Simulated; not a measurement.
Rhombohedral A7 Bi, treated with PBEsol (plane waves, PAW).

Settings: plane-wave cutoff 520 eV, 18×18×18 k mesh, Fermi–Dirac smearing of width 0.084 eV (set automatically), scalar-relativistic PAW data made under PBE.

Computed at the level's own relaxed cell.

```
Bi
1.0
    2.26210     1.30602     3.88489
   -2.26210     1.30602     3.88489
    0.00000    -2.61204     3.88489
Bi
2
Direct
  0.76327   0.76327   0.76327
  0.23673   0.23673   0.23673
```

Problem. Give the elastic tensor (Voigt notation, GPa, ions relaxed, in the Cartesian axes of the cell as printed).

Solution. 
```
   73.4    31.3    27.2    -6.4     0.0     0.0
   31.3    73.4    27.2     6.4     0.0     0.0
   27.2    27.2    41.6     0.0     0.0     0.0
   -6.4     6.4     0.0    11.1     0.0     0.0
    0.0     0.0     0.0     0.0    11.1    -6.4
    0.0     0.0     0.0     0.0    -6.4    21.0
```

Measured, for comparison: elastic constant C11 69.3 GPa, elastic constant C12 24.5 GPa, elastic constant C44 13.5 GPa, elastic constant C33 40.4 GPa (4 K, no zero-point or thermal correction; as tabulated in Arnaud et al. (2016), arXiv:1602.08959). Computed less measured: elastic constant C11 +6 %, elastic constant C12 +28 %, elastic constant C44 -18 %, elastic constant C33 +3.0 %. A static lattice is as a rule a little smaller and stiffer than an uncorrected measurement, which can account for part of this in the elastic constant C11, elastic constant C33.

Note: the cell comes from a level without a dispersion term, which matters for the spacing of layers, chains or molecules.

Spin–orbit coupling is not included; it can shift volumes and moduli of such heavy elements.

The computed numbers hold no vibrational or temperature effects.

The program is a first-principles code.
